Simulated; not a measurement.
**CH2Li (doublet): correlated methods under varied settings at distance C1–Li2 = 2.140 Å**

Aim: run CH2Li (doublet) at one geometry under a spread of methods and options, and see what each costs and gives.

Program: an electronic-structure code, Gaussian basis. Level of theory: the settings change from run to run. These are calculated values, not measurements.

51 further runs of the same task are left out: 33 for a known fault of the program, 12 that didn't finish, 6 set aside as unsound or not needed. Runs told in other sessions of the task aren't counted.

### 1 The system

The geometry derives from a PBE0/def2-TZVP stationary point (not a proven minimum). One bond is set to the value named and the two fragments are kept rigid.

4 atoms, charge 0, spin multiplicity 2.

Atoms are counted from 1 here; the program's logs count them from 0.

Bond lengths: C1–Li2 2.140 Å, C1–H3 1.100 Å, C1–H4 1.100 Å. Angles: Li2–C1–H3 127.2°, Li2–C1–H4 127.2°, H3–C1–H4 105.6°.

### 2 BCCD on UHF/6-31G

The input, in.yaml:

```yaml
crystal:
  periodic: [false, false, false]
  atoms:
    - {symbol: C, position_ang: [0.000000, 0.000000, 0.644474]}
    - {symbol: Li, position_ang: [0.000000, 0.000000, -1.495526]}
    - {symbol: H, position_ang: [0.000000, 0.876160, 1.309529]}
    - {symbol: H, position_ang: [0.000000, -0.876160, 1.309529]}
basis:
  gaussian: {orbitals: 6-31G}
magnetization: {spin_polarized: true, initial_magnetization: 1}
correlation: {method: bccd, electrons: outside_noble_gas}
```

Command:

```
> dft run in.yaml --threads 1 --pin off --events-out ev --progress --plain --max-ram 2393MiB
```

Log:

```text
Functional definition: HF
  name "HF"
  cite "Fock, Z. Phys. 61, 126 (1930) doi:10.1007/BF01340294"
  parent pbe
  exchange = exact_x
  correlation = 0
317 factors; integrals over basis functions are off by at most 2.7e-4 eV
mean field evaluation 1: about -1260.8179 eV, gradient 1.3e1 eV
mean field evaluation 2: about -1260.8266 eV, gradient 1.3e1 eV
mean field evaluation 4: about -1261.9775 eV, gradient 9.5e-1 eV
mean field evaluation 8: about -1261.9942 eV, gradient 4.0e-3 eV
mean field evaluation 16: about -1261.9606 eV, gradient 9.5e-1 eV
mean field evaluation 32: about -1260.0516 eV, gradient 3.9e-4 eV
mean field evaluation 64: about -1258.6570 eV, gradient 3.5e-4 eV
mean field -1261.99423005 eV, -46.3774325439 hartree, gradient 2.3e-6 eV, S^2 0.770183; 3 other end points of the search recorded, 0 dependent functions left out
determinant -1261.99423005 eV, -46.3774325439 hartree, with singles and doubles -1264.65382562 eV, -46.4751708784 hartree
determinant -1260.05162608 eV, -46.3060431648 hartree, with singles and doubles -1262.41952297 eV, -46.3930617704 hartree
determinant -1259.25044748 eV, -46.2766003943 hartree, with singles and doubles -1261.90826177 eV, -46.3742732679 hartree
determinant -1258.65697730 eV, -46.2547907673 hartree, with singles and doubles -1261.03803152 eV, -46.3422928960 hartree
2 core orbitals not correlated: weight in the atoms' cores, before any rotation towards them, 1.000 or more for the frozen orbitals, at most 0.000 for the correlated occupied ones
reference -1261.99423005 eV, -46.3774325439 hartree; 4, 3 occupied and 16, 17 virtual orbitals, 317 factors
second order -2.19073234 eV of doubles, -0.00000000 eV of singles
cycle   1  -2.65197653 eV  change    7.6e-3 eV  update   7.3e-3
cycle   2  -2.65213191 eV  change   -1.6e-4 eV  update   2.6e-3
cycle   3  -2.65209845 eV  change    3.3e-5 eV  update   1.9e-3
cycle   4  -2.65228892 eV  change   -1.9e-4 eV  update   1.0e-3
cycle   5  -2.65276375 eV  change   -4.7e-4 eV  update   6.0e-4
cycle   6  -2.65289606 eV  change   -1.3e-4 eV  update   2.8e-4
cycle   7  -2.65296208 eV  change   -6.6e-5 eV  update   1.2e-4
cycle   8  -2.65300225 eV  change   -4.0e-5 eV  update   5.3e-5
cycle   9  -2.65299833 eV  change    3.9e-6 eV  update   2.6e-5
cycle  10  -2.65299677 eV  change    1.6e-6 eV  update   1.2e-5
cycle  11  -2.65299905 eV  change   -2.3e-6 eV  update   5.1e-6
Total energy: -1264.64722910 eV, -46.4749284609 hartree
```

Wall time 0.57 s (1 thread of AMD EPYC 7B13, shared host).

From the report: ⟨S²⟩ of the determinant 0.770 (pure doublet: 0.75); correlation -2.6530 eV; largest double amplitude 0.05.

### 3 BCCD(T) on UHF/def2-SVPD

Changes to in.yaml since step 2:

```diff
@@ -8,4 +8,4 @@
 basis:
-  gaussian: {orbitals: 6-31G}
+  gaussian: {orbitals: def2-SVPD, point_charges: [{charge: -0.50, position_ang: [4.750, 0.914, 0.451]}]}
 magnetization: {spin_polarized: true, initial_magnetization: 1}
-correlation: {method: bccd, electrons: outside_noble_gas}
+correlation: {method: bccd_t, electrons: outside_noble_gas}
```

Same command.

Log:

```text
Functional definition: HF
  name "HF"
  cite "Fock, Z. Phys. 61, 126 (1930) doi:10.1007/BF01340294"
  parent pbe
  exchange = exact_x
  correlation = 0
531 factors; integrals over basis functions are off by at most 1.2e-3 eV
mean field evaluation 1: about -1260.0852 eV, gradient 1.5e1 eV
mean field evaluation 2: about -1260.0853 eV, gradient 1.5e1 eV
mean field evaluation 4: about -1261.4942 eV, gradient 1.1e0 eV
mean field evaluation 8: about -1261.5115 eV, gradient 3.1e-3 eV
mean field evaluation 16: about -1259.9127 eV, gradient 3.4e0 eV
mean field evaluation 32: about -1259.7476 eV, gradient 5.6e-2 eV
mean field evaluation 64: about -1258.4674 eV, gradient 3.2e-3 eV
mean field -1261.51147533 eV, -46.3596916351 hartree, gradient 3.7e-6 eV, S^2 0.764439; 3 other end points of the search recorded, 0 dependent functions left out
determinant -1261.51147533 eV, -46.3596916351 hartree, with singles and doubles -1265.84230394 eV, -46.5188466510 hartree
determinant -1259.74741372 eV, -46.2948635669 hartree, with singles and doubles -1263.60525337 eV, -46.4366365588 hartree
determinant -1258.46742997 eV, -46.2478250316 hartree, with singles and doubles -1262.33989314 eV, -46.3901354281 hartree
2 core orbitals not correlated: weight in the atoms' cores, before any rotation towards them, 1.000 or more for the frozen orbitals, at most 0.000 for the correlated occupied ones
reference -1261.51147533 eV, -46.3596916351 hartree; 4, 3 occupied and 42, 43 virtual orbitals, 531 factors
second order -3.77689936 eV of doubles, -0.00000000 eV of singles
cycle   1  -4.30887108 eV  change   -1.3e-1 eV  update   1.8e-2
cycle   2  -4.31558346 eV  change   -6.7e-3 eV  update   5.0e-3
cycle   3  -4.31658899 eV  change   -1.0e-3 eV  update   2.8e-3
cycle   4  -4.31675400 eV  change   -1.7e-4 eV  update   1.1e-3
cycle   5  -4.31692592 eV  change   -1.7e-4 eV  update   5.1e-4
cycle   6  -4.31699733 eV  change   -7.1e-5 eV  update   2.5e-4
cycle   7  -4.31702616 eV  change   -2.9e-5 eV  update   1.4e-4
cycle   8  -4.31706490 eV  change   -3.9e-5 eV  update   7.7e-5
cycle   9  -4.31706840 eV  change   -3.5e-6 eV  update   3.8e-5
cycle  10  -4.31706270 eV  change    5.7e-6 eV  update   1.7e-5
cycle  11  -4.31706359 eV  change   -8.9e-7 eV  update   8.6e-6
perturbative correction -0.13661695 eV, -0.0050205802 hartree
Total energy: -1265.96515586 eV, -46.5233613759 hartree
```

It took 1.8 s on 1 thread of AMD EPYC 7B13, shared host.

From the report: ⟨S²⟩ of the determinant 0.764 (pure doublet: 0.75); correlation -4.4537 eV; largest double amplitude 0.02.

### 4 CCSD(T)/6-31G

Changes to in.yaml since step 3:

```diff
@@ -8,4 +8,5 @@
 basis:
-  gaussian: {orbitals: def2-SVPD, point_charges: [{charge: -0.50, position_ang: [4.750, 0.914, 0.451]}]}
+  gaussian: {orbitals: 6-31G}
 magnetization: {spin_polarized: true, initial_magnetization: 1}
-correlation: {method: bccd_t, electrons: outside_noble_gas}
+hamiltonian: {xc: {name: PBE}}
+correlation: {method: ccsd_t, electrons: all}
```

Same command.

Log:

```text
Functional definition: PBE
  name "PBE"
  cite "Perdew, Burke & Ernzerhof, Phys. Rev. Lett. 77, 3865 (1996) doi:10.1103/PhysRevLett.77.3865"
  parent pbe
  parameter kappa = 0.804
  parameter beta = 0.06672455060314922
  exchange = pbe_x(kappa = kappa, mu = beta*pi^2/3)
  correlation = pbe_c(beta = beta)
317 factors; integrals over basis functions are off by at most 2.7e-4 eV
mean field evaluation 1: about -1262.9784 eV, gradient 3.1e1 eV
mean field evaluation 2: about -1262.9713 eV, gradient 3.1e1 eV
mean field evaluation 4: about -1267.5395 eV, gradient 1.3e1 eV
mean field evaluation 8: about -1268.8206 eV, gradient 1.6e-2 eV
mean field evaluation 16: about -1268.8206 eV, gradient 4.6e-6 eV
mean field evaluation 32: about -1266.2057 eV, gradient 4.3e-1 eV
mean field evaluation 64: about -1237.3725 eV, gradient 1.6e1 eV
mean field -1268.82057385 eV, -46.6282960517 hartree, gradient 4.6e-6 eV, S^2 0.753760; 5 other end points of the search recorded, 0 dependent functions left out
reference -1261.79346381 eV, -46.3700545206 hartree; 6, 5 occupied and 16, 17 virtual orbitals, 317 factors
second order -2.39337529 eV of doubles, -0.13933469 eV of singles
cycle   1  -2.73017013 eV  change   -2.0e-1 eV  update   4.9e-2
cycle   2  -2.83014283 eV  change   -1.0e-1 eV  update   2.0e-2
cycle   3  -2.87940558 eV  change   -4.9e-2 eV  update   1.1e-2
cycle   4  -2.88590107 eV  change   -6.5e-3 eV  update   5.4e-3
cycle   5  -2.88641400 eV  change   -5.1e-4 eV  update   3.2e-3
cycle   6  -2.88721539 eV  change   -8.0e-4 eV  update   1.8e-3
cycle   7  -2.88761672 eV  change   -4.0e-4 eV  update   9.4e-4
cycle   8  -2.88772588 eV  change   -1.1e-4 eV  update   4.9e-4
cycle   9  -2.88776272 eV  change   -3.7e-5 eV  update   2.3e-4
cycle  10  -2.88777483 eV  change   -1.2e-5 eV  update   9.9e-5
cycle  11  -2.88779179 eV  change   -1.7e-5 eV  update   3.8e-5
cycle  12  -2.88779833 eV  change   -6.5e-6 eV  update   1.7e-5
cycle  13  -2.88779798 eV  change    3.5e-7 eV  update   6.2e-6
perturbative correction -0.06566832 eV, -0.0024132664 hartree
Total energy: -1264.74693012 eV, -46.4785924055 hartree
```

Wall time 1.8 s (1 thread of AMD EPYC 7B13, shared host).

From the report: ⟨S²⟩ of the determinant 0.754 (pure doublet: 0.75); correlation -2.9535 eV; T1 0.015; largest double amplitude 0.05. The orbitals are Kohn-Sham ones, so correlation energy and T1 don't compare with those on Hartree-Fock orbitals.

### 5 NEVPT2(7,6)/STO-3G

The input, in.yaml:

```yaml
crystal:
  periodic: [false, false, false]
  atoms:
    - {symbol: C, position_ang: [0.000000, 0.000000, 0.644474]}
    - {symbol: Li, position_ang: [0.000000, 0.000000, -1.495526]}
    - {symbol: H, position_ang: [0.000000, 0.876160, 1.309529]}
    - {symbol: H, position_ang: [0.000000, -0.876160, 1.309529]}
basis:
  gaussian: {orbitals: STO-3G}
magnetization: {spin_polarized: false, initial_magnetization: 1}
correlation: {method: sc_nevpt2, electrons: outside_noble_gas, active_space: {window: {electrons: 7, orbitals: 6}}}
scf: {lower_state_search: light}
output: {forces: true}
```

Same command.

Log:

```text
Functional definition: HF
  name "HF"
  cite "Fock, Z. Phys. 61, 126 (1930) doi:10.1007/BF01340294"
  parent pbe
  exchange = exact_x
  correlation = 0
149 factors; integrals over basis functions are off by at most 9.0e-4 eV
mean field evaluation 1: about -1243.1391 eV, gradient 1.3e1 eV
mean field evaluation 2: about -1243.2114 eV, gradient 1.3e1 eV
mean field evaluation 4: about -1244.2063 eV, gradient 7.4e0 eV
mean field evaluation 8: about -1244.4848 eV, gradient 3.3e-1 eV
mean field evaluation 16: about -1244.4835 eV, gradient 1.7e-6 eV
mean field evaluation 32: about -1244.4835 eV, gradient 1.2e-6 eV
mean field -1245.70818441 eV, -45.7789314057 hartree, gradient 3.0e-6 eV, S^2 0.750000; 3 other end points of the search recorded, 0 dependent functions left out
reference -1245.70818441 eV, -45.7789314057 hartree; 6, 5 occupied and 6, 7 virtual orbitals, 149 factors
state -1246.93602849 eV, -45.8240538434 hartree
state -1246.93602849 eV, -45.8240538434 hartree; corrected -1247.51307241 eV, -45.8452598162 hartree
the calculation of the forces begins
WARN: the results are in doubt because the forces break the atoms' symmetry
Total energy: -1247.51307241 eV, -45.8452598162 hartree
Atom 0 at     0.000000     0.000000     0.644474 Å, force    -0.000000     0.523166    -0.873205 eV/Å
Atom 1 at     0.000000     0.000000    -1.495526 Å, force    -0.000000    -0.003775     1.290869 eV/Å
Atom 2 at     0.000000     0.876160     1.309529 Å, force     0.000000     0.203811    -0.401346 eV/Å
Atom 3 at     0.000000    -0.876160     1.309529 Å, force     0.000000    -0.723203    -0.016317 eV/Å
Dipole moment:     0.000000     0.004554    -0.773416 e Å
In doubt: the forces break the atoms' symmetry
```

Run time: 0.69 s. Hardware: 1 thread of AMD EPYC 7B13, shared host.

From the report: 150 determinants; active occupations 2.00, 1.98, 1.93, 1.00, 0.07, 0.02. Mind the lines of doubt at the end of the log.

### 6 NEVPT4(SD)(5,7)/6-31G

The input, in.yaml:

```yaml
crystal:
  periodic: [false, false, false]
  atoms:
    - {symbol: C, position_ang: [0.000000, 0.000000, 0.644474]}
    - {symbol: Li, position_ang: [0.000000, 0.000000, -1.495526]}
    - {symbol: H, position_ang: [0.000000, 0.876160, 1.309529]}
    - {symbol: H, position_ang: [0.000000, -0.876160, 1.309529]}
basis:
  gaussian: {orbitals: 6-31G}
magnetization: {spin_polarized: false, initial_magnetization: 1}
correlation: {method: fic_nevpt4_sd, electrons: outside_noble_gas, active_space: {window: {electrons: 5, orbitals: 7}}}
```

Launched as before.

Log:

```text
Functional definition: HF
  name "HF"
  cite "Fock, Z. Phys. 61, 126 (1930) doi:10.1007/BF01340294"
  parent pbe
  exchange = exact_x
  correlation = 0
317 factors; integrals over basis functions are off by at most 2.7e-4 eV
mean field evaluation 1: about -1260.8549 eV, gradient 1.8e1 eV
mean field evaluation 2: about -1260.8636 eV, gradient 1.8e1 eV
mean field evaluation 4: about -1261.6972 eV, gradient 6.8e0 eV
mean field evaluation 8: about -1261.9252 eV, gradient 1.0e-1 eV
mean field evaluation 16: about -1258.2658 eV, gradient 2.0e1 eV
mean field evaluation 32: about -1260.0558 eV, gradient 1.1e-1 eV
mean field -1261.92465807 eV, -46.3748758209 hartree, gradient 1.3e-6 eV, S^2 0.750000; 3 other end points of the search recorded, 0 dependent functions left out
reference -1261.92465807 eV, -46.3748758209 hartree; 6, 5 occupied and 16, 17 virtual orbitals, 317 factors
state -1263.44951353 eV, -46.4309132252 hartree
state -1263.44951353 eV, -46.4309132252 hartree; corrected -1264.66702563 eV, -46.4756559697 hartree
Total energy: -1264.66702563 eV, -46.4756559697 hartree
```

It took 2.9 s on 1 thread of AMD EPYC 7B13, shared host.

From the report: 370 determinants; active occupations 1.97, 1.96, 0.99, 0.03, 0.02, 0.01, 0.01.

### 7 All runs side by side

Where basis and cores are those of an earlier FCI/6-31G run (-1264.7242 eV), and the records show the same count of frozen orbitals and kind of state, the miss against it is given; a blank cell means that this couldn't be shown. † marks a result that the program doubts.

| level | correlated | functions | energy (eV) | from FCI (meV) | time |
| --- | --- | --- | --- | --- | --- |
| BCCD on UHF/6-31G | outside noble gas | 22 | -1264.6472 | 77.0 | 0.57 s |
| BCCD(T) on UHF/def2-SVPD (beside a point charge) | outside noble gas | 48 | -1265.9652 |  | 1.8 s |
| CCSD(T)/6-31G (on PBE orbitals) | all | 22 | -1264.7469 |  | 1.8 s |
| NEVPT2(7,6)/STO-3G † | outside noble gas | 12 | -1247.5131 |  | 0.69 s |
| NEVPT4(SD)(5,7)/6-31G | outside noble gas | 22 | -1264.6670 | 57.2 | 2.9 s |

### 8 What came out

| quantity | value |
| --- | --- |
| runs | 5 |
| quickest | BCCD on UHF/6-31G, 0.57 s |
| slowest | NEVPT4(SD)(5,7)/6-31G, 2.9 s |

In words: Total energies in different bases, with other cores or another treatment of relativity can't be set against each other. NEVPT4(SD)(5,7)/6-31G took 5 times as long as BCCD on UHF/6-31G; the jobs differ in more than the method. Among the correlated runs with a miss given, it spans +57 to +77 meV.
